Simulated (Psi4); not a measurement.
# CCl4 (carbon tetrachloride): OMP2/def2-SVP (density fitting for correlation)

Aim: the vertical singlet–triplet gap of CCl4 (carbon tetrachloride) at OMP2/def2-SVP (density fitting for correlation), from 2 runs. 

The calculation is run with Psi4 1.11.

2 further runs of the same task are left out: 1 that didn't finish, 1 set aside as unsound or not needed.

**What is known from experiment.**

Q: Where does the vapour absorb in the ultraviolet?

A: Synchrotron photoabsorption at room temperature, with a resolution of a few meV, finds a weak lowest band at 6.156 eV, which the source links to Jahn–Teller distortion of the first excited state [1]. Stronger maxima follow at 7.06 and 8.93 eV, both assigned to valence transitions, although the second may also contain a 4s Rydberg contribution [1]. Earlier absorption spectra quoted there place the 7.06 eV maximum about 0.02 eV lower or higher [1]. The bands at 9.343 and 9.652 eV are of mixed valence and Rydberg character, the latter being the strongest, and a Rydberg band lies at 10.26 eV [1].

Q: What do the core-level spectra show?

A: Soft X-ray absorption of the gas gives chlorine L₃ peaks at 200.35 eV (2p₃/₂ → 7a₁*), 203.15 eV (2p₃/₂ → 8t₂*) and 203.98 eV (Rydberg), and a carbon K-edge peak at 290.91 eV (1s → 8t₂*) [3]. These are fitted components, assigned with the help of earlier literature [3]. The L₂ partners lie 1.6 eV higher [3], so a calculation without spin–orbit coupling should fall roughly 0.5 eV above the L₃ positions.

Q: What are the vibrational frequencies and the rotational constant?

A: Values quoted from earlier experiments are 218.0 cm⁻¹ for the e bend (ν₂), 309.7 cm⁻¹ for the t₂ bend (ν₄), 456.6 cm⁻¹ for the symmetric stretch (ν₁) and 790.6 cm⁻¹ for the asymmetric stretch (ν₃) [3]. Anharmonicity lowers such fundamentals below the harmonic frequencies, but ν₃ is also pushed upwards by Fermi resonance with ν₁ + ν₄, so it is a poor test of a harmonic calculation. The rotational constant, also quoted, is 0.057 cm⁻¹ [3].

Q: What is known of ionisation and positron binding?

A: The second ionisation energy, for removal of a 7t₂ electron, is 12.27 eV; this is an adiabatic value quoted from earlier photoelectron data [1]. Resonant annihilation in the gas gives a positron binding energy of 55 ± 10 meV, the wide error bar reflecting additional uncertainties in the measurement [2].

Sources

[1] "Symmetry Breaking in the Lowest-Lying Excited-State of CCl4: Valence Shell Spectroscopy in the 5.0–10.8 eV Photon Energy Range" (2024, doi:10.3390/molecules29235619)
[2] "Effect of chlorination on positron binding to hydrocarbons: experiment and theory" (2021, arXiv:2104.05338)
[3] "Measurement of Coherent Vibrational Dynamics with X-ray Transient Absorption Spectroscopy Simultaneously at the Carbon K- and Chlorine L$_{2,3}$- Edges" (2024, arXiv:2405.05437)

This is context; the session makes no direct comparison.

## (1) Starting point

The species is CCl4 (5 atoms), meant as a singlet with charge 0. As SMILES, `ClC(Cl)(Cl)Cl`. The coordinates come from a PBE0-D4/def2-TZVP relaxation.

Bond lengths: Cl1–C2 1.763 Å, C2–Cl3 1.763 Å, C2–Cl4 1.763 Å, C2–Cl5 1.763 Å. Angles: Cl1–C2–Cl3 109.5°, Cl1–C2–Cl4 109.5°, Cl1–C2–Cl5 109.5°, Cl3–C2–Cl4 109.5°, Cl3–C2–Cl5 109.5°, Cl4–C2–Cl5 109.5°.

## (2) A single-point energy at OMP2/def2-SVP (density fitting for correlation)

ccl4.xyz

```xyz
5
CCl4
Cl    -0.668000     0.146960     1.624600
C     -0.000030     0.000120    -0.000100
Cl     1.442040    -1.012680     0.047270
Cl    -1.198720    -0.733970    -1.063930
Cl     0.424690     1.599560    -0.607850
```

calc.py

```python
import psi4

psi4.set_memory(2200000000)
psi4.set_num_threads(1)
psi4.core.set_output_file('run.log', False)

with open('ccl4.xyz') as f:
    atoms = ''.join(f.readlines()[2:])
m = psi4.geometry('0 1\n' + atoms + 'symmetry c1')

psi4.set_options(dict(reference='rhf', puream=True, e_convergence=1e-09, d_convergence=1e-08, scf_type='pk', num_frozen_docc=21))

E, wfn = psi4.energy("omp2/def2-SVP", molecule=m, return_wfn=True)
print(f'omp2/def2-SVP energy: {E:.10f} Eh')
```

Started as:

```
python calc.py
```

run.log:

```text
[...]
  Running in c1 symmetry.
[...]
  Nuclear repulsion =  441.227559781951811
[...]
  Multiplicity = 1
[...]
  Nalpha       = 37
  Nbeta        = 37
[...]
    Number of basis functions: 86
[...]
   @RHF iter   1: -1875.05619959214323    1.75598e-01   5.84565e-03 ADIIS/DIIS
[...]
   @RHF iter   9: -1875.20005693834878   -3.02407e-11   9.59270e-09 DIIS
[...]
    Orbital Energies [Eh]
    ---------------------
    Doubly Occupied:
       1A   -104.832341     2A   -104.832327     3A   -104.832315
       4A   -104.832257     5A    -11.481458     6A    -10.596767
       7A    -10.596757     8A    -10.596746     9A    -10.596723
      10A     -8.071716    11A     -8.071706    12A     -8.071695
      13A     -8.071672    14A     -8.067632    15A     -8.067631
      16A     -8.067622    17A     -8.067619    18A     -8.067608
      19A     -8.067606    20A     -8.067600    21A     -8.067599
      22A     -1.285137    23A     -1.127375    24A     -1.127363
      25A     -1.127347    26A     -0.825180    27A     -0.661108
      28A     -0.661094    29A     -0.661084    30A     -0.529652
      31A     -0.529651    32A     -0.485687    33A     -0.485669
      34A     -0.485655    35A     -0.457360    36A     -0.457351
[...]
  @RHF Final Energy: -1875.20005693834878
   => Energetics <=
    Nuclear Repulsion Energy =            441.2275597819518111
    One-Electron Energy =               -3470.0763522773650038
    Two-Electron Energy =                1153.6487355570645832
    Total Energy =                      -1875.2000569383487800
[...]
 Multipole Moments:
 ------------------------------------------------------------------------------------
     Multipole            Electronic (a.u.)      Nuclear  (a.u.)        Total (a.u.)
 ------------------------------------------------------------------------------------
 L = 1.  Multiply by 2.5417464519 to convert [e a0] to [Debye]
 Dipole X            :         -0.0000927           -0.0000094           -0.0001021
 Dipole Y            :          0.0000350            0.0000441            0.0000791
 Dipole Z            :         -0.0000447           -0.0000354           -0.0000801
 Magnitude           :                                                    0.0001520
[...]
	Warning: cc_lambda option is changed to TRUE
	For this residual convergence, default PCG convergence is:     1.00e-07
[...]
	DF-MP2 Total Energy (a.u.)         : -1875.88200094339345
[...]
	DF-MP2 Total Energy (a.u.)         : -1875.89003401221498
[...]
	DF-OMP2 Total Energy (a.u.)        : -1875.89003401222180
[...]
```

The script printed:

```text
omp2/def2-SVP energy: -1875.8900340122 Eh
```

Wall time 57 s (1 thread of Intel Xeon at 2.50GHz (Skylake/Cascade Lake), shared host); peak memory 0.32 GiB.

## (3) The triplet

calc.in

```
memory 2.2 GB

molecule m {
  0 3
  Cl
  C 1 R2
  Cl 2 R3 1 A3
  Cl 2 R4 1 A4 3 D4
  Cl 2 R5 1 A5 3 D5

  R2 = 1.762781
  R3 = 1.762831
  A3 = 109.45536
  R4 = 1.762805
  A4 = 109.46529
  D4 = 119.97851
  R5 = 1.762939
  A5 = 109.47822
  D5 = -120.00186
  symmetry c1
}

set globals {
  basis def2-SVP
  reference uhf
  puream true
  e_convergence 1e-09
  d_convergence 1e-08
  scf_type pk
  num_frozen_docc 21
  maxiter 100
}

energy("omp2")
print_variables()
```

Started as:

```
psi4 -n 1 calc.in calc.out
```

calc.out (excerpt; [...] marks lines left out):

```text
[...]
  Running in c1 symmetry.
[...]
  Nuclear repulsion =  441.227556788788945
[...]
  Multiplicity = 3
[...]
  Nalpha       = 38
  Nbeta        = 36
[...]
    Number of basis functions: 86
[...]
   @UHF iter   1: -1874.82894560165801    4.02852e-01   3.82365e-03 ADIIS/DIIS
[...]
   @UHF iter  44: -1874.90657454098709   -4.09273e-12   9.50995e-09 DIIS
[...]
   @S^2 Observed:                2.027598236E+00
[...]
  @UHF Final Energy: -1874.90657454098709
   => Energetics <=
    Nuclear Repulsion Energy =            441.2275567887889451
    One-Electron Energy =               -3469.9294743190871486
    Two-Electron Energy =                1153.7953429893109387
    Total Energy =                      -1874.9065745409870942
  UHF NO Occupations:
  HONO-2 :   36  A 1.9966125
  HONO-1 :   37  A 1.0000000
[...]
 Multipole Moments:
 ------------------------------------------------------------------------------------
     Multipole            Electronic (a.u.)      Nuclear  (a.u.)        Total (a.u.)
 ------------------------------------------------------------------------------------
 L = 1.  Multiply by 2.5417464519 to convert [e a0] to [Debye]
 Dipole X            :          0.0236249           -0.0000249            0.0236000
 Dipole Y            :         -0.0138691            0.0000450           -0.0138241
 Dipole Z            :         -0.0103693            0.0000254           -0.0103439
 Magnitude           :                                                    0.0292414
[...]
	Warning: cc_lambda option is changed to TRUE
	For this residual convergence, default PCG convergence is:     1.00e-07
[...]
	DF-SCS-MP2 Total Energy (a.u.)     : -1875.58540340174477
	DF-SOS-MP2 Total Energy (a.u.)     : -1875.56864749101737
[...]
	DF-SCS-OMP2 Total Energy (a.u.)    : -1875.59921745597217
	DF-SOS-OMP2 Total Energy (a.u.)    : -1875.52821980261456
	DF-SCS(N)-OMP2 Total Energy (a.u.) : -1875.26575075660821
[...]
	DF-OMP2 Total Energy (a.u.)        : -1875.63498998688783
[...]
```

It took 3.3 min on 1 thread of Intel Xeon at 2.50GHz (Skylake/Cascade Lake), shared host; peak memory 0.33 GiB.

## (4) Summary of results

Level: OMP2/def2-SVP (density fitting for correlation), 21 core orbitals frozen.

| quantity | value |
| --- | --- |
| singlet: total energy | -1875.89003 Eh |
| singlet: HOMO energy (Hartree–Fock orbitals) | -12.44 eV |
| singlet: LUMO energy (Hartree–Fock orbitals) | 3.79 eV |
| singlet: HOMO–LUMO gap (Hartree–Fock orbitals) | 16.23 eV |
| singlet: correlation energy (21 core orbitals frozen) | -690.0 mEh |
| triplet: total energy | -1875.63499 Eh |
| triplet: HOMO energy (Hartree–Fock orbitals) (highest over α and β) | -5.09 eV |
| triplet: LUMO energy (Hartree–Fock orbitals) (lowest over α and β) | -4.53 eV |
| triplet: correlation energy (21 core orbitals frozen) | -728.4 mEh |
| triplet: ⟨S²⟩ of the reference determinant | 2.028 |
| vertical energy of the triplet above the singlet | 6.940 eV |

What this shows: At this shape the triplet lies 6.94 eV (670 kJ/mol) above the singlet.
